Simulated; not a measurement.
## Data sheet: HfO2 (DFT)

HfO2:
```
CELL_PARAMETERS angstrom
      5.11450     0.00000     0.00000
      0.00000     5.18095     0.00000
     -0.87123     0.00000     5.22388
ATOMIC_POSITIONS crystal
  Hf 0.27618 0.04180 0.20822
  Hf 0.72382 0.54180 0.29178
  Hf 0.72382 0.95820 0.79178
  Hf 0.27618 0.45820 0.70822
  O  0.06991 0.33348 0.34425
  O  0.93009 0.83348 0.15575
  O  0.93009 0.66652 0.65575
  O  0.06991 0.16652 0.84425
  O  0.44798 0.75762 0.47851
  O  0.55202 0.25762 0.02149
  O  0.55202 0.24238 0.52149
  O  0.44798 0.74238 0.97851
```

Space group P2_1/c (No. 14); conventional cell a = 5.115 Å, b = 5.181 Å, c = 5.296 Å, α = γ = 90.00°, β = 99.47°.

Method: plane-wave PAW r²SCAN. Geometry: relaxed at this level of theory. Other levels are named where they apply.

### Cell and energy

```
Item                                                           Value
-----------------------------------------------------  -------------
Volume per atom                                             11.54 Å³
Density                                                  10.10 g/cm³
Formation energy from the elements (no fitted shifts)  -3.77 eV/atom
```

### Electronic structure

```
Quantity                                                                                                  Result
----------------------------------------  ----------------------------------------------------------------------
Band gap                                                                                      4.59 eV (indirect)
Valence-band maximum                                                                                        at Γ
Conduction-band minimum                   at Y2 (k = 0.500, 0.000, 0.000 in fractions of the reciprocal vectors)
Smallest direct gap on the standard path                                                                 4.68 eV
Electron effective mass                                                      1.0, 1.0, 5.1 mₑ (principal values)
Hole effective mass                                                          2.1, 2.1, 8.0 mₑ (principal values)
Gap with spin–orbit coupling                                                                             4.59 eV
```

### Charges

```
Property                              Value
-------------  ----------------------------
Bader charges  Hf +2.73, O -1.39 to -1.34 e
```

Measured values beside these (the calculation is for a static lattice, so differences also hold thermal and zero-point effects unless the basis says static lattice):

| quantity | measured | r²SCAN | basis and source |
|---|---|---|---|
| gap (eV) | 5.70 | 4.59 (4.59 with spin–orbit coupling) | temperature not stated; as given in Kamal Choudhary, Qin Zhang, Andrew C.E. Reid et al., Scientific Data (2018), arXiv:1804.01032 |

Symmetry was held in the r²SCAN relaxation. The run is not spin-polarised. The references are the lowest solids computed at this level, not always the standard phases (solids in place of the gases). Spin–orbit coupling is left out wherever it is not named.

Potentials: the later of the program's two PAW sets.
